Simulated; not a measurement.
# CHAlP (sextet): correlated methods under varied settings

What do other methods and options give for CHAlP (sextet) at this geometry, and how long do they take?

The runs use an electronic-structure code, Gaussian basis; the settings change from run to run.

27 further runs of the same task are left out: 9 that didn't finish, 18 set aside as unsound or not needed.

## 1. The geometry

The geometry is a PBE0/def2-TZVP stationary point (not a proven minimum) of the parent state, kept for this charge and spin.

4 atoms, charge 0, spin multiplicity 6.

Atoms are counted from 1 here; the program's logs count them from 0.

Bond lengths: Al1–C2 1.894 Å, Al1–H4 1.592 Å, C2–P3 1.689 Å. Angles: C2–Al1–H4 121.6°, Al1–C2–P3 170.4°.

## 2. CCSD(T) on UHF/cc-pVDZ

The input, in.yaml:

```yaml
crystal:
  periodic: [false, false, false]
  atoms:
    - {symbol: Al, position_ang: [-0.000002, 0.400252, 1.116230]}
    - {symbol: C, position_ang: [0.000017, 0.181182, -0.765378]}
    - {symbol: P, position_ang: [-0.000003, 0.268919, -2.452491]}
    - {symbol: H, position_ang: [-0.000011, -0.850353, 2.101639]}
basis:
  gaussian: {orbitals: cc-pVDZ}
magnetization: {spin_polarized: true, initial_magnetization: 5}
correlation: {method: ccsd_t, electrons: outside_noble_gas}
scf: {omitted_lower_state_checks: [cluster_reference]}
```

On the command line:

```
$ dft run in.yaml --threads 1 --pin off --events-out ev --progress --plain --max-ram 2393MiB
```

Log:

```text
Functional definition: HF
  name "HF"
  cite "Fock, Z. Phys. 61, 126 (1930) doi:10.1007/BF01340294"
  parent pbe
  exchange = exact_x
  correlation = 0
these checks for a lower state are left out or cut short: cluster_reference
551 factors; integrals over basis functions are off by at most 1.1e-3 eV
mean field evaluation 1: about -16893.9570 eV, gradient 1.1e1 eV
mean field evaluation 2: about -16893.9628 eV, gradient 1.1e1 eV
mean field evaluation 4: about -16895.7636 eV, gradient 2.2e0 eV
mean field evaluation 8: about -16895.9799 eV, gradient 2.0e-1 eV
mean field -16895.98244509 eV, -620.9159023489 hartree, gradient 1.7e-6 eV, S^2 8.801012; 0 other end points of the search recorded, 0 dependent functions left out
11 core orbitals not correlated: weight in the atoms' cores, before any rotation towards them, 1.000 or more for the frozen orbitals, at most 0.000 for the correlated occupied ones
reference -16895.98244509 eV, -620.9159023489 hartree; 9, 4 occupied and 35, 40 virtual orbitals, 551 factors
second order -5.11775127 eV of doubles, -0.00000000 eV of singles
cycle   1  -5.94049166 eV  change   -8.2e-1 eV  update   7.7e-2
cycle   2  -6.28224452 eV  change   -3.4e-1 eV  update   3.4e-2
cycle   3  -6.31860277 eV  change   -3.6e-2 eV  update   1.4e-2
cycle   4  -6.31681547 eV  change    1.8e-3 eV  update   6.1e-3
cycle   5  -6.31817352 eV  change   -1.4e-3 eV  update   3.0e-3
cycle   6  -6.31872880 eV  change   -5.6e-4 eV  update   1.5e-3
cycle   7  -6.31865806 eV  change    7.1e-5 eV  update   1.0e-3
cycle   8  -6.31892464 eV  change   -2.7e-4 eV  update   6.9e-4
cycle   9  -6.31884553 eV  change    7.9e-5 eV  update   3.8e-4
cycle  10  -6.31888489 eV  change   -3.9e-5 eV  update   1.7e-4
cycle  11  -6.31894301 eV  change   -5.8e-5 eV  update   6.9e-5
cycle  12  -6.31894050 eV  change    2.5e-6 eV  update   2.7e-5
cycle  13  -6.31892817 eV  change    1.2e-5 eV  update   1.1e-5
cycle  14  -6.31891822 eV  change    1.0e-5 eV  update   4.3e-6
perturbative correction -0.16461897 eV, -0.0060496355 hartree
Total energy: -16902.46598228 eV, -621.1541679459 hartree
Checks for a lower state left out: cluster_reference
```

It took 1.8 s on 1 thread of Arm Neoverse V2, shared host.

From the report: ⟨S²⟩ of the determinant 8.801 (pure sextet: 8.75); correlation -6.4835 eV; T1 0.022; largest double amplitude 0.02.

## 3. CISD/cc-pVDZ

Changes to in.yaml since step 2:

```diff
@@ -9,4 +9,4 @@
   gaussian: {orbitals: cc-pVDZ}
-magnetization: {spin_polarized: true, initial_magnetization: 5}
-correlation: {method: ccsd_t, electrons: outside_noble_gas}
-scf: {omitted_lower_state_checks: [cluster_reference]}
+magnetization: {spin_polarized: false, initial_magnetization: 5}
+correlation: {active_space: {ras: {orbitals: [4, 5, 35], electrons: 13, max_holes: 2, max_particles: 2}, fixed_orbitals: true}}
+accuracy: high
```

Launched as before.

Log:

```text
Functional definition: HF
  name "HF"
  cite "Fock, Z. Phys. 61, 126 (1930) doi:10.1007/BF01340294"
  parent pbe
  exchange = exact_x
  correlation = 0
1138 factors; integrals over basis functions are off by at most 3.2e-9 eV
mean field evaluation 1: about -16893.7185 eV, gradient 1.2e1 eV
mean field evaluation 2: about -16893.7260 eV, gradient 1.2e1 eV
mean field evaluation 4: about -16895.5538 eV, gradient 1.6e0 eV
mean field evaluation 8: about -16895.6238 eV, gradient 2.0e-1 eV
mean field evaluation 16: about -16895.6269 eV, gradient 2.7e-8 eV
mean field -16895.62692875 eV, -620.9028373641 hartree, gradient 2.7e-8 eV, S^2 8.750000; 0 other end points of the search recorded, 0 dependent functions left out
reference -16895.62692875 eV, -620.9028373641 hartree; 20, 15 occupied and 35, 40 virtual orbitals, 1138 factors
state -16901.75508732 eV, -621.1280430379 hartree
Total energy: -16901.75508732 eV, -621.1280430379 hartree
```

Run time: 34 s. Hardware: 1 thread of Arm Neoverse V2, shared host; peak memory 0.25 GiB.

From the report: 985,226 determinants.

## 4. CCSD(T) on UHF/cc-pVDZ

The input, in.yaml:

```yaml
crystal:
  periodic: [false, false, false]
  atoms:
    - {symbol: Al, position_ang: [-0.000002, 0.400252, 1.116230]}
    - {symbol: C, position_ang: [0.000017, 0.181182, -0.765378]}
    - {symbol: P, position_ang: [-0.000003, 0.268919, -2.452491]}
    - {symbol: H, position_ang: [-0.000011, -0.850353, 2.101639]}
basis:
  gaussian: {orbitals: cc-pVDZ}
magnetization: {spin_polarized: true, initial_magnetization: 5}
correlation: {method: ccsd_t, electrons: outside_noble_gas, diis_vectors: 4}
scf: {lower_state_search: light}
```

Same command.

Log:

```text
Functional definition: HF
  name "HF"
  cite "Fock, Z. Phys. 61, 126 (1930) doi:10.1007/BF01340294"
  parent pbe
  exchange = exact_x
  correlation = 0
551 factors; integrals over basis functions are off by at most 1.1e-3 eV
mean field evaluation 1: about -16893.9570 eV, gradient 1.1e1 eV
mean field evaluation 2: about -16893.9628 eV, gradient 1.1e1 eV
mean field evaluation 4: about -16895.7636 eV, gradient 2.2e0 eV
mean field evaluation 8: about -16895.9799 eV, gradient 2.0e-1 eV
mean field evaluation 16: about -16893.9549 eV, gradient 1.1e1 eV
mean field evaluation 32: about -16893.7537 eV, gradient 4.7e-2 eV
mean field evaluation 64: about -16893.6330 eV, gradient 1.4e-2 eV
mean field -16895.98244509 eV, -620.9159023489 hartree, gradient 1.7e-6 eV, S^2 8.801012; 2 other end points of the search recorded, 0 dependent functions left out
determinant -16895.98244509 eV, -620.9159023489 hartree, with singles and doubles -16902.30061861 eV, -621.1480909432 hartree
determinant -16893.75394718 eV, -620.8340065613 hartree, with singles and doubles -16900.30876139 eV, -621.0748915405 hartree
determinant -16893.63305479 eV, -620.8295638478 hartree, with singles and doubles -16900.54348952 eV, -621.0835176402 hartree
11 core orbitals not correlated: weight in the atoms' cores, before any rotation towards them, 1.000 or more for the frozen orbitals, at most 0.000 for the correlated occupied ones
reference -16895.98244509 eV, -620.9159023489 hartree; 9, 4 occupied and 35, 40 virtual orbitals, 551 factors
second order -5.11775127 eV of doubles, -0.00000000 eV of singles
cycle   1  -6.31823919 eV  change   -6.6e-5 eV  update   1.5e-3
cycle   2  -6.31851188 eV  change   -2.7e-4 eV  update   1.3e-3
cycle   3  -6.31853838 eV  change   -2.7e-5 eV  update   8.1e-4
cycle   4  -6.31859243 eV  change   -5.4e-5 eV  update   4.9e-4
cycle   5  -6.31896958 eV  change   -3.8e-4 eV  update   2.2e-4
cycle   6  -6.31907725 eV  change   -1.1e-4 eV  update   1.2e-4
cycle   7  -6.31901887 eV  change    5.8e-5 eV  update   5.3e-5
cycle   8  -6.31893118 eV  change    8.8e-5 eV  update   1.5e-5
cycle   9  -6.31891714 eV  change    1.4e-5 eV  update   6.1e-6
perturbative correction -0.16461835 eV, -0.0060496126 hartree
Total energy: -16902.46598058 eV, -621.1541678832 hartree
```

Run time: 3.6 s. Hardware: 1 thread of Arm Neoverse V2, shared host.

From the report: ⟨S²⟩ of the determinant 8.801 (pure sextet: 8.75); correlation -6.4835 eV; T1 0.022; largest double amplitude 0.02.

## 5. CCSDTQ on ROHF/STO-3G

The input, in.yaml:

```yaml
crystal:
  periodic: [false, false, false]
  atoms:
    - {symbol: Al, position_ang: [-0.000002, 0.400252, 1.116230]}
    - {symbol: C, position_ang: [0.000017, 0.181182, -0.765378]}
    - {symbol: P, position_ang: [-0.000003, 0.268919, -2.452491]}
    - {symbol: H, position_ang: [-0.000011, -0.850353, 2.101639]}
basis:
  gaussian: {orbitals: STO-3G}
magnetization: {spin_polarized: false, initial_magnetization: 5}
correlation: {method: ccsdtq, electrons: outside_noble_gas, diis_vectors: 1}
accuracy: high
scf: {lower_state_search: full}
```

Same command.

Log:

```text
Functional definition: HF
  name "HF"
  cite "Fock, Z. Phys. 61, 126 (1930) doi:10.1007/BF01340294"
  parent pbe
  exchange = exact_x
  correlation = 0
422 factors; integrals over basis functions are off by at most 6.0e-9 eV
mean field evaluation 1: about -16697.2075 eV, gradient 9.4e0 eV
mean field evaluation 2: about -16697.2647 eV, gradient 9.3e0 eV
mean field evaluation 4: about -16698.3704 eV, gradient 7.7e-1 eV
mean field evaluation 8: about -16698.3816 eV, gradient 1.5e-2 eV
mean field evaluation 16: about -16698.3363 eV, gradient 2.2e-1 eV
mean field evaluation 32: about -16638.2424 eV, gradient 7.9e1 eV
mean field evaluation 64: about -16640.9840 eV, gradient 5.4e1 eV
mean field evaluation 96: about -16639.6007 eV, gradient 7.3e1 eV
mean field evaluation 128: about -16698.3361 eV, gradient 2.0e-1 eV
mean field evaluation 160: about -16698.3373 eV, gradient 6.8e-5 eV
mean field evaluation 192: about -16698.3816 eV, gradient 1.2e-8 eV
mean field evaluation 224: about -16694.6302 eV, gradient 2.6e0 eV
mean field -16698.38159638 eV, -613.6542050974 hartree, gradient 5.7e-8 eV, S^2 8.750000; 7 other end points of the search recorded, 0 dependent functions left out
determinant -16698.38159638 eV, -613.6542050974 hartree, with singles and doubles -16700.43189642 eV, -613.7295522340 hartree
determinant -16694.96144146 eV, -613.5285167222 hartree, with singles and doubles -16697.53176299 eV, -613.6229742962 hartree
11 core orbitals not correlated: weight in the atoms' cores, before any rotation towards them, 0.999 or more for the frozen orbitals, at most 0.000 for the correlated occupied ones
reference -16698.38159638 eV, -613.6542050974 hartree; 9, 4 occupied and 4, 9 virtual orbitals, 422 factors
second order -1.19342686 eV of doubles, -0.17040142 eV of singles
cycle   1  -1.76324599 eV  change   -3.9e-1 eV  update   6.6e-2
cycle   2  -2.03409579 eV  change   -2.7e-1 eV  update   3.1e-2
cycle   3  -2.07220235 eV  change   -3.8e-2 eV  update   1.2e-2
cycle   4  -2.08312926 eV  change   -1.1e-2 eV  update   6.2e-3
cycle   5  -2.08394000 eV  change   -8.1e-4 eV  update   3.8e-3
cycle   6  -2.08711812 eV  change   -3.2e-3 eV  update   2.4e-3
cycle   7  -2.08834864 eV  change   -1.2e-3 eV  update   1.7e-3
cycle   8  -2.09003611 eV  change   -1.7e-3 eV  update   1.2e-3
cycle   9  -2.09067337 eV  change   -6.4e-4 eV  update   8.7e-4
cycle  10  -2.09128455 eV  change   -6.1e-4 eV  update   6.6e-4
cycle  11  -2.09159170 eV  change   -3.1e-4 eV  update   4.9e-4
cycle  12  -2.09190092 eV  change   -3.1e-4 eV  update   3.7e-4
cycle  13  -2.09206230 eV  change   -1.6e-4 eV  update   3.1e-4
cycle  14  -2.09218780 eV  change   -1.3e-4 eV  update   2.6e-4
cycle  15  -2.09226561 eV  change   -7.8e-5 eV  update   1.9e-4
cycle  16  -2.09233668 eV  change   -7.1e-5 eV  update   1.5e-4
cycle  17  -2.09237829 eV  change   -4.2e-5 eV  update   1.3e-4
cycle  18  -2.09240962 eV  change   -3.1e-5 eV  update   1.1e-4
cycle  19  -2.09243044 eV  change   -2.1e-5 eV  update   8.1e-5
cycle  20  -2.09244940 eV  change   -1.9e-5 eV  update   6.1e-5
cycle  21  -2.09246069 eV  change   -1.1e-5 eV  update   5.5e-5
cycle  22  -2.09246944 eV  change   -8.8e-6 eV  update   4.6e-5
cycle  23  -2.09247531 eV  change   -5.9e-6 eV  update   3.4e-5
cycle  24  -2.09248085 eV  change   -5.5e-6 eV  update   2.6e-5
cycle  25  -2.09248406 eV  change   -3.2e-6 eV  update   2.4e-5
cycle  26  -2.09248668 eV  change   -2.6e-6 eV  update   2.0e-5
cycle  27  -2.09248839 eV  change   -1.7e-6 eV  update   1.5e-5
cycle  28  -2.09249008 eV  change   -1.7e-6 eV  update   1.1e-5
cycle  29  -2.09249103 eV  change   -9.4e-7 eV  update   1.1e-5
cycle  30  -2.09249187 eV  change   -8.5e-7 eV  update   8.8e-6
cycle  31  -2.09249240 eV  change   -5.3e-7 eV  update   6.4e-6
cycle  32  -2.09249296 eV  change   -5.6e-7 eV  update   5.0e-6
cycle  33  -2.09249326 eV  change   -3.0e-7 eV  update   4.8e-6
cycle  34  -2.09249355 eV  change   -3.0e-7 eV  update   3.9e-6
cycle  35  -2.09249369 eV  change   -1.4e-7 eV  update   2.9e-6
cycle  36  -2.09249389 eV  change   -2.0e-7 eV  update   2.3e-6
cycle  37  -2.09249397 eV  change   -7.8e-8 eV  update   2.2e-6
cycle  38  -2.09249409 eV  change   -1.2e-7 eV  update   1.8e-6
cycle  39  -2.09249414 eV  change   -4.9e-8 eV  update   1.3e-6
cycle  40  -2.09249422 eV  change   -7.7e-8 eV  update   1.0e-6
cycle  41  -2.09249425 eV  change   -3.3e-8 eV  update   9.8e-7
cycle  42  -2.09249429 eV  change   -3.9e-8 eV  update   8.0e-7
cycle  43  -2.09249431 eV  change   -2.2e-8 eV  update   5.9e-7
cycle  44  -2.09249434 eV  change   -2.4e-8 eV  update   4.7e-7
cycle  45  -2.09249435 eV  change   -1.1e-8 eV  update   4.3e-7
cycle  46  -2.09249437 eV  change   -1.6e-8 eV  update   3.5e-7
cycle  47  -2.09249437 eV  change   -6.8e-9 eV  update   2.9e-7
cycle  48  -2.09249438 eV  change   -1.1e-8 eV  update   2.2e-7
cycle  49  -2.09249439 eV  change   -4.7e-9 eV  update   1.9e-7
cycle  50  -2.09249440 eV  change   -6.9e-9 eV  update   1.6e-7
cycle  51  -2.09249440 eV  change   -2.5e-9 eV  update   1.3e-7
cycle  52  -2.09249440 eV  change   -4.4e-9 eV  update   1.0e-7
cycle  53  -2.09249440 eV  change   -1.8e-9 eV  update   8.5e-8
cycle  54  -2.09249441 eV  change   -2.9e-9 eV  update   7.4e-8
cycle  55  -2.09249441 eV  change  -9.9e-10 eV  update   6.1e-8
cycle  56  -2.09249441 eV  change   -1.9e-9 eV  update   4.6e-8
cycle  57  -2.09249441 eV  change  -7.2e-10 eV  update   3.9e-8
cycle  58  -2.09249441 eV  change   -1.2e-9 eV  update   3.4e-8
cycle  59  -2.09249441 eV  change  -4.0e-10 eV  update   2.8e-8
cycle  60  -2.09249441 eV  change  -8.2e-10 eV  update   2.1e-8
cycle  61  -2.09249441 eV  change  -2.9e-10 eV  update   1.8e-8
cycle  62  -2.09249441 eV  change  -5.4e-10 eV  update   1.5e-8
cycle  63  -2.09249441 eV  change  -1.7e-10 eV  update   1.3e-8
cycle  64  -2.09249441 eV  change  -3.6e-10 eV  update   9.4e-9
cycle  65  -2.09249441 eV  change  -1.2e-10 eV  update   8.1e-9
cycle  66  -2.09249441 eV  change  -2.4e-10 eV  update   7.0e-9
cycle  67  -2.09249441 eV  change  -7.2e-11 eV  update   5.7e-9
cycle  68  -2.09249441 eV  change  -1.6e-10 eV  update   4.3e-9
cycle  69  -2.09249441 eV  change  -5.3e-11 eV  update   3.7e-9
cycle  70  -2.09249441 eV  change  -1.1e-10 eV  update   3.2e-9
cycle  71  -2.09249441 eV  change  -3.1e-11 eV  update   2.6e-9
cycle  72  -2.09249442 eV  change  -7.2e-11 eV  update   1.9e-9
cycle  73  -2.09249442 eV  change  -2.3e-11 eV  update   1.7e-9
cycle  74  -2.09249442 eV  change  -4.7e-11 eV  update   1.4e-9
Total energy: -16700.47409079 eV, -613.7311028488 hartree
```

Run time: 44 s. Hardware: 1 thread of Arm Neoverse V2, shared host; peak memory 0.26 GiB.

From the report: correlation -2.0925 eV; T1 0.024; largest double amplitude 0.04.

## 6. All runs side by side

Where basis and cores are those of an earlier UCCSDT(Q)/cc-pVDZ run (-16902.5152 eV), and the state is the same kind, the miss against it is given.

| level | correlated | functions | energy (eV) | from UCCSDT(Q) (meV) | time |
| --- | --- | --- | --- | --- | --- |
| CCSD(T) on UHF/cc-pVDZ | outside noble gas | 55 | -16902.4660 | 49.2 | 1.8 s |
| CISD/cc-pVDZ | outside noble gas | 55 | -16901.7551 | 760.1 | 34 s |
| CCSD(T) on UHF/cc-pVDZ | outside noble gas | 55 | -16902.4660 | 49.3 | 3.6 s |
| CCSDTQ on ROHF/STO-3G | outside noble gas | 24 | -16700.4741 |  | 44 s |

## 7. What came out

| quantity | value |
| --- | --- |
| runs | 4 |
| quickest | CCSD(T) on UHF/cc-pVDZ, 1.8 s |
| slowest | CCSDTQ on ROHF/STO-3G, 44 s |

What this shows: Total energies in different bases, with other cores or another treatment of relativity can't be set against each other. CCSDTQ on ROHF/STO-3G took 24 times as long as CCSD(T) on UHF/cc-pVDZ; the jobs differ in more than the method. Among the correlated runs with a miss given, it spans +49 to +760 meV.
